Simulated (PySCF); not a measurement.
# NH3: NMR shifts

What NMR shifts should NH3 (`N`) show?

Programs: PySCF 2.14.0, with density-fitted response routines of our own. Each step states its level of theory. These are calculated values for one molecule in the gas phase, unless marked as measured. Atoms are numbered from 0 throughout.

## 1. The molecule as given

4 atoms, charge 0, multiplicity 1; geometry from: GFN2-xTB.

Bonds of the start (Å): N0–H1 1.01, N0–H2 1.01, N0–H3 1.01.

## 2. Nuclear shieldings: PBE0/pcSseg-1

The job: settings as JSON, then the geometry in Å.

```
{"job": {"kind": "nmr", "xc": "PBE0", "basis": "pcSseg-1"}, "charge": 0, "multiplicity": 1}
N      0.005567     0.002694     0.269341
H      0.924501    -0.196064    -0.106804
H     -0.630350    -0.700539    -0.086466
H     -0.289484     0.898682    -0.098925
```

Method: GIAO PBE0/pcSseg-1 NMR shielding, non-relativistic, gas phase.

Started as:

```bash
$ OMP_NUM_THREADS=1 python probes_run.py task.json out
```

The driver reads the jobs from task.json and runs them one after another.

What will the session give for the following? shieldings of H, N (PBE0/pcSseg-1, a mean where the table joins atoms). Wanted: shieldings of H, N.

**Answer**, as computed:

| quantity | value |
| --- | --- |
| shieldings of H, N (PBE0/pcSseg-1, a mean where the table joins atoms) | H1 31.7, N0 267.7 ppm |
| measured, and computed on the same scale | H1 σ 30.68, 31.72; N0 σ 264.5, 267.7 ppm |

At PBE0/pcSseg-1: The largest span, 60 ppm, is at N0, where the paramagnetic term is -45 ppm. The one measured 1H shielding is missed by +1.04 ppm (computed less measured, unscaled). The one measured 15N shielding is missed by +3.2 ppm (computed less measured, unscaled). Vibration and temperature are missing from the calculation, so part of the miss against the measured shifts is not the functional's.

**Sources of the measured values.**

G. L. Stoychev, PhD thesis, Univ. Bonn 2021 (Stoychev, Auer, Izsak, Neese, JCTC 2018, 14, 619) reports, for the gas: 1H shielding of H1, H2, H3 30.68 ppm; 15N shielding of N0 264.5 ppm.

The PBE0/pcSseg-1 NMR shielding run behind this (4 atoms in its input) took 1.3 s (wall time) on one thread (processor not recorded).
